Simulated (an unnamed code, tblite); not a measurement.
## How well does each level of theory give the band gap of zinc-blende ZnTe?

Reference value: 2.43 eV (measured, zero-point renormalisation of 40 meV (experimental, the table's column) added back here, direct; inputs from Miglio et al. (2020), arXiv:2011.12765).

```
level (code)            value (eV)  cell (Å³/atom)
-------------------  -------------  --------------
GFN1-xTB (tblite)             0.69           30.23
GFN2-xTB (tblite)             1.43           31.87
LDA+SOC (unnamed code)     0.76 (direct)           28.22
PBE+SOC (unnamed code)     1.00 (direct)           28.22
PBEsol+SOC (unnamed code)            ___           28.22
r²SCAN+SOC (unnamed code)  1.58 (direct)           28.22
HSE06+SOC (unnamed code)   1.99 (direct)           28.22
PBE0+SOC (unnamed code)              ___           28.22
```

Fill in the missing entries.


- PBEsol+SOC (unnamed code), value (eV): 0.91 (direct)
- PBE0+SOC (unnamed code), value (eV): 2.60 (direct)

Errors against the reference: GFN1-xTB -1.74 eV, GFN2-xTB -1.00 eV, LDA+SOC -1.67 eV, PBE+SOC -1.43 eV, PBEsol+SOC -1.52 eV, r²SCAN+SOC -0.85 eV, HSE06+SOC -0.44 eV, PBE0+SOC +0.17 eV.

Leaving aside GFN1-xTB (doubt noted below), GFN2-xTB (doubt noted below): Closest of the ranked levels: PBE0+SOC (+0.17 eV). Among them LDA+SOC (-1.67 eV) misses by most. Of the ranked levels only PBE0+SOC lands within 0.3 eV.

Density-functional gaps are differences of (generalised) Kohn–Sham levels of a static lattice; semilocal ones lie below quasiparticle gaps as a rule. Measured gaps hold zero-point and thermal shifts unless a correction is named. Levels without +SOC have no spin–orbit coupling; where heavier elements are present it shifts gaps, mostly down, and can invert bands.  GFN1-xTB, GFN2-xTB: the gap is read on the k mesh or supercell of the run alone and can be too large. GFN1-xTB, GFN2-xTB: the method was fitted mainly to molecules. Values are at the measured cell; GFN1-xTB at the level's own equilibrium cell; GFN2-xTB at the level's own relaxed cell. Cutoffs and k meshes differ between the levels. The unnamed code's density-functional and Hartree–Fock values are scalar-relativistic unless marked +SOC, with PAW data made under PBE.

Differences are worked out from the printed values.
